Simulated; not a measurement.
**SiH₃S (doublet): correlated methods under varied settings**

Aim: run SiH₃S (doublet) at one geometry under a spread of methods and options, and see what each costs and gives.

Program: an electronic-structure code, Gaussian basis. Level of theory: the settings change from run to run. These are calculated values, not measurements.

22 further runs of the same task are left out: 1 for a known fault of the program, 7 that didn't finish, 14 set aside as unsound or not needed.

## 1. The geometry

The geometry is a PBE0/def2-TZVP stationary point (not a proven minimum).

5 atoms, charge 0, spin multiplicity 2.

Atoms are counted from 1 here; the program's logs count them from 0.

Bond lengths: Si1–S2 2.121 Å, Si1–H3 1.489 Å, Si1–H4 1.485 Å, Si1–H5 1.485 Å. Angles: S2–Si1–H3 103.6°, S2–Si1–H4 112.2°, S2–Si1–H5 112.2°, H3–Si1–H4 109.7°, H3–Si1–H5 109.7°, H4–Si1–H5 109.4°.

## 2. BCCD on ROHF/cc-pVDZ

Input file in.yaml:

```yaml
crystal:
  periodic: [false, false, false]
  atoms:
    - {symbol: Si, position_ang: [0.000000, -0.000202, 1.052928]}
    - {symbol: S, position_ang: [0.000000, -0.004525, -1.067767]}
    - {symbol: H, position_ang: [0.000088, 1.448282, 1.400063]}
    - {symbol: H, position_ang: [1.211621, -0.649429, 1.614567]}
    - {symbol: H, position_ang: [-1.211700, -0.649282, 1.614567]}
basis:
  gaussian: {orbitals: cc-pVDZ}
magnetization: {spin_polarized: false, initial_magnetization: 1}
correlation: {method: bccd, electrons: outside_noble_gas}
```

Launch:

```
> dft run in.yaml --threads 1 --pin off --events-out ev --progress --plain --max-ram 2393MiB
```

What it wrote, cut to the lines that bear on the results:

```text
Functional definition: HF
  name "HF"
  cite "Fock, Z. Phys. 61, 126 (1930) doi:10.1007/BF01340294"
  parent pbe
[...]
503 factors; integrals over basis functions are off by at most 1.1e-3 eV
[...]
mean field -18726.93732449 eV, -688.2022531009 hartree, gradient 3.6e-6 eV, S^2 0.750000; 7 other end points of the search recorded, 0 dependent functions left out
[...]
determinant -18726.93732449 eV, -688.2022531009 hartree, with singles and doubles -18733.81380563 eV, -688.4549591220 hartree
determinant -18726.86970455 eV, -688.1997681141 hartree, with singles and doubles -18733.73927907 eV, -688.4522203211 hartree
determinant -18724.32219220 eV, -688.1061487618 hartree, with singles and doubles -18731.32900123 eV, -688.3636442444 hartree
determinant -18726.93732449 eV, -688.2022531009 hartree, with singles and doubles -18733.81415286 eV, -688.4549718823 hartree
determinant -18726.86970455 eV, -688.1997681141 hartree, with singles and doubles -18733.73960691 eV, -688.4522323690 hartree
10 core orbitals not correlated: weight in the atoms' cores, before any rotation towards them, 1.000 or more for the frozen orbitals, at most 0.000 for the correlated occupied ones
reference -18726.93732449 eV, -688.2022531009 hartree; 7, 6 occupied and 34, 35 virtual orbitals, 503 factors
second order -5.71631141 eV of doubles, -0.07138890 eV of singles
cycle   1  -6.87421775 eV  change    2.6e-3 eV  update   3.5e-3
[...]
cycle   7  -6.87287865 eV  change    1.4e-6 eV  update   1.3e-5
Total energy: -18733.81020313 eV, -688.4548267325 hartree
```

It took 3.9 s on 1 thread of Intel Xeon Platinum 8488C, shared host.

From the report: correlation -6.8729 eV; largest double amplitude 0.03.

## 3. BCCD(T) on UHF/cc-pVDZ

Changes to in.yaml since step 2:

```diff
@@ -10,3 +10,3 @@
   gaussian: {orbitals: cc-pVDZ}
-magnetization: {spin_polarized: false, initial_magnetization: 1}
-correlation: {method: bccd, electrons: outside_noble_gas}
+magnetization: {spin_polarized: true, initial_magnetization: 1}
+correlation: {method: bccd_t, electrons: outside_noble_gas}
```

Same command.

What it wrote, cut to the lines that bear on the results:

```text
Functional definition: HF
  name "HF"
  cite "Fock, Z. Phys. 61, 126 (1930) doi:10.1007/BF01340294"
  parent pbe
[...]
503 factors; integrals over basis functions are off by at most 1.1e-3 eV
[...]
mean field -18727.04747523 eV, -688.2063010661 hartree, gradient 3.2e-6 eV, S^2 0.758592; 8 other end points of the search recorded, 0 dependent functions left out
determinant -18727.04747523 eV, -688.2063010661 hartree, with singles and doubles -18733.81655082 eV, -688.4550600059 hartree
determinant -18726.97835443 eV, -688.2037609235 hartree, with singles and doubles -18733.74201343 eV, -688.4523208070 hartree
determinant -18724.47290009 eV, -688.1116871748 hartree, with singles and doubles -18731.33382467 eV, -688.3638215024 hartree
determinant -18727.04747523 eV, -688.2063010661 hartree, with singles and doubles -18733.81685728 eV, -688.4550712680 hartree
determinant -18726.97835443 eV, -688.2037609235 hartree, with singles and doubles -18733.74230567 eV, -688.4523315467 hartree
10 core orbitals not correlated: weight in the atoms' cores, before any rotation towards them, 1.000 or more for the frozen orbitals, at most 0.000 for the correlated occupied ones
reference -18727.04747523 eV, -688.2063010661 hartree; 7, 6 occupied and 34, 35 virtual orbitals, 503 factors
second order -5.66281423 eV of doubles, -0.00000000 eV of singles
cycle   1  -6.76361592 eV  change    5.8e-3 eV  update   3.3e-3
[...]
cycle   7  -6.76292323 eV  change    4.0e-6 eV  update   8.6e-6
perturbative correction -0.15838731 eV, -0.0058206262 hartree
Total energy: -18733.96878577 eV, -688.4606545368 hartree
```

It took 4.8 s on 1 thread of Intel Xeon Platinum 8488C, shared host.

From the report: ⟨S²⟩ of the determinant 0.759 (pure doublet: 0.75); correlation -6.9213 eV; largest double amplitude 0.03.

## 4. CASSCF(7,7)/6-31G*

Changes to in.yaml since step 3:

```diff
@@ -9,4 +9,4 @@
 basis:
-  gaussian: {orbitals: cc-pVDZ}
-magnetization: {spin_polarized: true, initial_magnetization: 1}
-correlation: {method: bccd_t, electrons: outside_noble_gas}
+  gaussian: {orbitals: "6-31G*"}
+magnetization: {spin_polarized: false, initial_magnetization: 1}
+correlation: {active_space: {window: {electrons: 7, orbitals: 7}}}
```

Same command.

What it wrote:

```text
Functional definition: HF
  name "HF"
  cite "Fock, Z. Phys. 61, 126 (1930) doi:10.1007/BF01340294"
  parent pbe
  exchange = exact_x
  correlation = 0
427 factors; integrals over basis functions are off by at most 1.1e-3 eV
mean field evaluation 1: about -18724.6255 eV, gradient 1.2e1 eV
mean field evaluation 2: about -18724.6595 eV, gradient 1.2e1 eV
mean field evaluation 4: about -18725.9171 eV, gradient 1.6e0 eV
mean field evaluation 8: about -18725.9335 eV, gradient 6.3e-2 eV
mean field evaluation 16: about -18725.8627 eV, gradient 7.3e-1 eV
mean field evaluation 32: about -18725.9318 eV, gradient 1.5e-1 eV
mean field evaluation 64: about -18725.8656 eV, gradient 7.4e-6 eV
mean field -18725.93357206 eV, -688.1653658795 hartree, gradient 3.0e-6 eV, S^2 0.750000; 6 other end points of the search recorded, 0 dependent functions left out
reference -18725.93357206 eV, -688.1653658795 hartree; 17, 16 occupied and 27, 28 virtual orbitals, 427 factors
state -18727.09013149 eV, -688.2078686548 hartree
Total energy: -18727.09013149 eV, -688.2078686548 hartree
```

Run time: 7 s. Hardware: 1 thread of Intel Xeon Platinum 8488C, shared host.

From the report: 1,225 determinants; active occupations 1.99, 1.98, 1.98, 1.00, 0.03, 0.02, 0.02.

## 5. CISD/6-31G*

Changes to in.yaml since step 4:

```diff
@@ -11,2 +11,3 @@
 magnetization: {spin_polarized: false, initial_magnetization: 1}
-correlation: {active_space: {window: {electrons: 7, orbitals: 7}}}
+correlation: {active_space: {ras: {orbitals: [16, 1, 27], electrons: 33, max_holes: 2, max_particles: 2}, fixed_orbitals: true}}
+output: {forces: true}
```

The command is unchanged.

What it wrote, cut to the lines that bear on the results:

```text
Functional definition: HF
  name "HF"
  cite "Fock, Z. Phys. 61, 126 (1930) doi:10.1007/BF01340294"
  parent pbe
[...]
427 factors; integrals over basis functions are off by at most 1.1e-3 eV
[...]
mean field -18725.93357206 eV, -688.1653658795 hartree, gradient 3.0e-6 eV, S^2 0.750000; 6 other end points of the search recorded, 0 dependent functions left out
reference -18725.93357206 eV, -688.1653658795 hartree; 17, 16 occupied and 27, 28 virtual orbitals, 427 factors
state -18731.79475016 eV, -688.3807602017 hartree
[...]
Total energy: -18731.79475016 eV, -688.3807602017 hartree
Atom 0 at     0.000000    -0.000202     1.052928 Å, force     0.000008     0.124241     0.320665 eV/Å
Atom 1 at     0.000000    -0.004525    -1.067767 Å, force    -0.000002    -0.038047    -0.312427 eV/Å
Atom 2 at     0.000088     1.448282     1.400063 Å, force    -0.000004    -0.067099     0.019055 eV/Å
Atom 3 at     1.211621    -0.649429     1.614567 Å, force    -0.025016    -0.009546    -0.013647 eV/Å
Atom 4 at    -1.211700    -0.649282     1.614567 Å, force     0.025015    -0.009549    -0.013647 eV/Å
Dipole moment:    -0.000001    -0.017889     0.284462 e Å
```

Run time: 90 s. Hardware: 1 thread of Intel Xeon Platinum 8488C, shared host; peak memory 0.4 GiB.

From the report: 247,740 determinants.

## 6. All runs side by side

Where basis and cores are those of an earlier UCCSDT(Q)/cc-pVDZ run (-18734.0042 eV), and the state is the same kind, the miss against it is given.

```csv
level,correlated,functions,energy (eV),from UCCSDT(Q) (meV),time
BCCD on ROHF/cc-pVDZ,outside noble gas,51,-18733.8102,194.0,3.9 s
BCCD(T) on UHF/cc-pVDZ,outside noble gas,51,-18733.9688,35.4,4.8 s
"CASSCF(7,7)/6-31G*",,44,-18727.0901,,7 s
CISD/6-31G*,all,44,-18731.7948,,90 s
```

## 7. Results

| quantity | value |
| --- | --- |
| runs | 4 |
| quickest | BCCD on ROHF/cc-pVDZ, 3.9 s |
| slowest | CISD/6-31G*, 90 s |

Total energies in different bases, with other cores or another treatment of relativity can't be set against each other. CISD/6-31G* took 23 times as long as BCCD on ROHF/cc-pVDZ; the jobs differ in more than the method. Among the correlated runs with a miss given, it spans +35 to +194 meV.
